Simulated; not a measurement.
**Question.** CsPbBr₃ (cubic perovskite, space group No. 221) is relaxed with DFT-r²SCAN with PAW potentials. What lattice parameters of the conventional cell result?

**Answer.** a = 5.934 Å.

**Question.** Is it a metal or does it have a gap at this level?

**Answer.** A gap of 2.03 eV, direct.

Measured, for comparison: a (Å) 5.874 [high temperature; as given in Roberto L. Moreira, Anderson Dias, Journal of Physics and Chemistry of Solids (2007), arXiv:cond-mat/0703451] against 5.934. The calculation is for a static lattice.

Space group Pm-3m (cubic perovskite). This is a known high-temperature phase of the composition, computed here at zero pressure and temperature. The r²SCAN relaxation kept the symmetry of its start; of distortions, only those at the zone centre were tested. Spin–orbit coupling is left out wherever it is not named.

Potentials: the later of the program's two PAW sets.
